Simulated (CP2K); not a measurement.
**CHCl2F (dichlorofluoromethane) at r2SCAN/def2-SVPD**

What is the energy change on altering one bond length of CHCl2F (dichlorofluoromethane) at r2SCAN/def2-SVPD? 

Program for the calculation: CP2K 2026.2.

4 further runs of the same task are left out: 3 that didn't finish, 1 set aside as unsound or not needed.

**What was measured.**

NIST CCCBDB quotes, for the gas: dipole moment 1.29 D.

The results are compared with them further down.

## (1) Starting point

The species is CHCl2F (5 atoms), meant as a singlet with charge 0. SMILES: `FC(Cl)Cl`. The shape is that of a PBE0-D4/def2-TZVP optimisation.

Bond lengths: F1–C2 1.340 Å, C2–Cl3 1.759 Å, C2–Cl4 1.759 Å, C2–H5 1.088 Å. Angles: F1–C2–Cl3 109.4°, F1–C2–Cl4 109.4°, Cl3–C2–Cl4 111.6°, F1–C2–H5 109.7°, Cl3–C2–H5 108.4°, Cl4–C2–H5 108.4°.

## (2) A single-point energy at r2SCAN/def2-SVPD

The input, qs.inp:

```
&FORCE_EVAL
    METHOD QS
    &DFT
        BASIS_SET_FILE_NAME ./def2_svpd.basis
        POTENTIAL_FILE_NAME POTENTIAL
        CHARGE 0
        MULTIPLICITY 1
        &QS
            METHOD GAPW
            EPS_DEFAULT 1.0E-10
        &END QS
        &MGRID
            CUTOFF 280
            REL_CUTOFF 50
            NGRIDS 4
        &END MGRID
        &POISSON
            PERIODIC NONE
            POISSON_SOLVER MULTIPOLE
        &END POISSON
        &SCF
            SCF_GUESS ATOMIC
            EPS_SCF 1.0E-07
            MAX_SCF 80
            ADDED_MOS 10
            &DIAGONALIZATION
                ALGORITHM STANDARD
            &END DIAGONALIZATION
            &MIXING
                METHOD DIRECT_P_MIXING
                ALPHA 0.4
            &END MIXING
        &END SCF
        &XC
            &XC_FUNCTIONAL
                &MGGA_X_R2SCAN
                &END MGGA_X_R2SCAN
                &MGGA_C_R2SCAN
                &END MGGA_C_R2SCAN
            &END XC_FUNCTIONAL
        &END XC
        &PRINT
            &MOMENTS
                PERIODIC F
                REFERENCE COM
                MAX_MOMENT 1
            &END MOMENTS
            &MO ON
                ENERGIES T
                OCCUPATION_NUMBERS T
                NDIGITS 6
                &EACH
                    QS_SCF 0
                &END EACH
                ADD_LAST NUMERIC
            &END MO
            &LOWDIN ON
            &END LOWDIN
            &HIRSHFELD OFF
            &END HIRSHFELD
            &MO_MOLDEN ON
                NDIGITS 8
            &END MO_MOLDEN
        &END PRINT
    &END DFT
    &SUBSYS
        &CELL
            ABC [angstrom] 11.2 10.6 11
            PERIODIC NONE
        &END CELL
        &COORD
            SCALED T
            F    0.43211161   0.50214151   0.60897727
            C    0.48541518   0.49901887   0.49991364
            Cl   0.61519196   0.40598113   0.50865909
            Cl   0.38480804   0.44009434   0.39102273
            H    0.51114732   0.59401887   0.47325909
        &END COORD
        &KIND F
            BASIS_SET def2-SVPD
            POTENTIAL ALL
            LEBEDEV_GRID 194
            RADIAL_GRID 100
        &END KIND
        &KIND C
            BASIS_SET def2-SVPD
            POTENTIAL ALL
            LEBEDEV_GRID 194
            RADIAL_GRID 100
        &END KIND
        &KIND Cl
            BASIS_SET def2-SVPD
            POTENTIAL ALL
            LEBEDEV_GRID 194
            RADIAL_GRID 100
        &END KIND
        &KIND H
            BASIS_SET def2-SVPD
            POTENTIAL ALL
            LEBEDEV_GRID 194
            RADIAL_GRID 100
        &END KIND
    &END SUBSYS
&END FORCE_EVAL
&GLOBAL
    PROJECT_NAME qs
    RUN_TYPE ENERGY
    PRINT_LEVEL MEDIUM
&END GLOBAL
```

Run with:

```
$ OMP_NUM_THREADS=1 cp2k.psmp qs.inp > qs.out
```

The program printed:

```text
CP2K| version string:                                       CP2K version 2026.2
[...]
 GLOBAL| Method name                                                        CP2K
[...]
 GLOBAL| Run type                                                         ENERGY
[...]
 DFT| Spin restricted Kohn-Sham (RKS) calculation                            RKS
 DFT| Multiplicity                                                             1
[...]
 DFT| Charge                                                                   0
[...]
 FUNCTIONAL| MGGA_X_R2SCAN:
[...]
 FUNCTIONAL| MGGA_C_R2SCAN:
[...]
 QS| Method:                                                                GAPW
[...]
 QS| Density cutoff [a.u.]:                                                140.0
[...]
 QS| Relative density cutoff [a.u.]:                                        25.0
[...]
                             - Atoms:                                          5
[...]
                             - Spherical basis functions:                    105
[...]
 Number of electrons:                                                         50
[...]
     1 P_Mix/Diag. 0.40E+00    2.0     0.65566866     -1059.0303798561 -1.06E+03
[...]
    15 DIIS/Diag.  0.32E-07    2.2     0.00000004     -1058.4423823708  1.59E-12
  *** SCF run converged in    15 steps ***
[...]
  Overlap energy of the core charge distribution:               0.00000098817659
  Self energy of the core charge distribution:               -532.77146305613724
  Core Hamiltonian energy:                                   -542.48046898467931
  Hartree energy:                                             130.48845788103475
  Exchange-correlation energy:                                -13.67703429838027
[...]
                     Mulliken Population Analysis
 #  Atom  Element  Kind  Atomic population                           Net charge
       1     F        1          9.365442                             -0.365442
       2     C        2          5.047129                              0.952871
       3     Cl       3         17.354848                             -0.354848
       4     Cl       3         17.354922                             -0.354922
       5     H        4          0.877659                              0.122341
 # Total charge                             50.000000                  0.000000
[...]
  Dipole moment [Debye]
    X=  0.3789371E+00 Y=  0.1130339E+01 Z= -0.4358536E+00  Total=      1.2693414
 ENERGY| Total FORCE_EVAL ( QS ) energy [hartree]          -1058.442382370771838
[...]
```

It took 34 s on 1 thread of Arm Neoverse V1, shared host; peak memory 0.77 GiB.

## (3) The distorted shape

The input, qs.inp:

```
&GLOBAL
 PROJECT qs
 RUN_TYPE ENERGY
 PRINT_LEVEL MEDIUM
&END

&FORCE_EVAL
 METHOD Quickstep
 &DFT
  BASIS_SET_FILE_NAME ./def2_svpd.basis
  POTENTIAL_FILE_NAME POTENTIAL
  &QS
   METHOD GAPW
   EPS_DEFAULT 1.0E-10
  &END
  &MGRID
   CUTOFF 280
   REL_CUTOFF 50
   NGRIDS 4
  &END
  &POISSON
   PERIODIC NONE
   POISSON_SOLVER MULTIPOLE
  &END
  &SCF
   SCF_GUESS ATOMIC
   EPS_SCF 1.0E-07
   MAX_SCF 40
   &OT
    MINIMIZER CG
    PRECONDITIONER FULL_SINGLE_INVERSE
   &END
   &OUTER_SCF
    EPS_SCF 1.0E-07
    MAX_SCF 10
   &END
  &END
  &XC
   &XC_FUNCTIONAL
    &MGGA_X_R2SCAN
    &END
    &MGGA_C_R2SCAN
    &END
   &END
  &END
  &PRINT
   &MOMENTS
    PERIODIC F
    REFERENCE COM
    MAX_MOMENT 1
   &END
   &MO_CUBES
    NLUMO 3
    NHOMO -1
    WRITE_CUBE F
   &END
   &LOWDIN ON
   &END
   &HIRSHFELD OFF
   &END
   &MO_MOLDEN ON
    NDIGITS 8
    NLUMO 3
   &END
  &END
 &END
 &SUBSYS
  &CELL
   ABC 11.2 10.6 11.6
   PERIODIC NONE
  &END
  &COORD
   F     -0.889116     0.149051     1.830283
   C      0.006400     0.099400     0.030700
   Cl     1.459900    -0.886800     0.126900
   Cl    -1.120400    -0.525200    -1.167100
   H      0.294600     1.106400    -0.262500
  &END
  &TOPOLOGY
   &CENTER_COORDINATES
   &END
  &END
  &KIND F
   BASIS_SET def2-SVPD
   POTENTIAL ALL
   LEBEDEV_GRID 194
   RADIAL_GRID 100
  &END
  &KIND C
   BASIS_SET def2-SVPD
   POTENTIAL ALL
   LEBEDEV_GRID 194
   RADIAL_GRID 100
  &END
  &KIND Cl
   BASIS_SET def2-SVPD
   POTENTIAL ALL
   LEBEDEV_GRID 194
   RADIAL_GRID 100
  &END
  &KIND H
   BASIS_SET def2-SVPD
   POTENTIAL ALL
   LEBEDEV_GRID 194
   RADIAL_GRID 100
  &END
 &END
&END
```

Run with:

```
$ OMP_NUM_THREADS=1 cp2k.psmp -i qs.inp -o qs.out
```

The program printed:

```text
CP2K| version string:                                       CP2K version 2026.2
[...]
 GLOBAL| Method name                                                        CP2K
[...]
 GLOBAL| Run type                                                         ENERGY
[...]
 DFT| Spin restricted Kohn-Sham (RKS) calculation                            RKS
 DFT| Multiplicity                                                             1
[...]
 DFT| Charge                                                                   0
[...]
 FUNCTIONAL| MGGA_X_R2SCAN:
[...]
 FUNCTIONAL| MGGA_C_R2SCAN:
[...]
 QS| Method:                                                                GAPW
[...]
 QS| Density cutoff [a.u.]:                                                140.0
[...]
 QS| Relative density cutoff [a.u.]:                                        25.0
[...]
                             - Atoms:                                          5
[...]
                             - Spherical basis functions:                    105
[...]
 Number of electrons:                                                         50
[...]
     1 OT CG       0.80E-01    2.1     0.92369194      -997.3448002913 -9.97E+02
[...]
    10 OT CG       0.76E-02    2.2     0.00000009     -1058.3517380476 -5.91E-12
  *** SCF run converged in    10 steps ***
[...]
  Overlap energy of the core charge distribution:               0.00000097205149
  Self energy of the core charge distribution:               -532.77146305613724
  Core Hamiltonian energy:                                   -543.05321845360425
  Hartree energy:                                             131.11986486212035
  Exchange-correlation energy:                                -13.52079683712031
[...]
                     Mulliken Population Analysis
 #  Atom  Element  Kind  Atomic population                           Net charge
       1     F        1          9.412795                             -0.412795
       2     C        2          5.295590                              0.704410
       3     Cl       3         17.244867                             -0.244867
       4     Cl       3         17.245024                             -0.245024
       5     H        4          0.801724                              0.198276
 # Total charge                             50.000000                 -0.000000
[...]
  Dipole moment [Debye]
    X=  0.1730228E+01 Y=  0.3262177E+00 Z= -0.3348491E+01  Total=      3.7831868
[...]
 HOMO - LUMO gap [eV] :    3.492913
 ENERGY| Total FORCE_EVAL ( QS ) energy [hartree]          -1058.351738047575964
[...]
```

It took 14 min on 1 thread of Arm Neoverse V1, shared host; peak memory 0.77 GiB.

## (4) Results

Level: r2SCAN/def2-SVPD.

| quantity | value |
| --- | --- |
| first shape: total energy | -1058.44238 Eh |
| first shape: dipole moment | 1.27 D |
| first shape: HOMO energy | -8.18 eV |
| first shape: LUMO energy | -1.28 eV |
| first shape: HOMO–LUMO gap | 6.90 eV |
| distorted shape: total energy | -1058.35174 Eh |
| distorted shape: dipole moment | 3.78 D |
| distorted shape: HOMO energy | -8.28 eV |
| distorted shape: LUMO energy | -4.78 eV |
| distorted shape: HOMO–LUMO gap | 3.49 eV |
| energy change with the F1–C2 bond stretched from 1.340 to 2.011 Å | 2.467 eV |

What this shows: One bond (distorted shape) is far stretched, which a spin-restricted single reference describes badly; a broken-symmetry solution may lie lower. With the F1–C2 bond stretched from 1.340 to 2.011 Å the energy rises by 2.47 eV (238 kJ/mol). The first shape isn't relaxed at this level, so the change isn't measured from a minimum. A restricted reference can't describe the breaking bond well at this length. Experiment gives 1.29 D for the dipole moment (NIST CCCBDB), so the computed value is 0.02 D (1.6 %) too low.
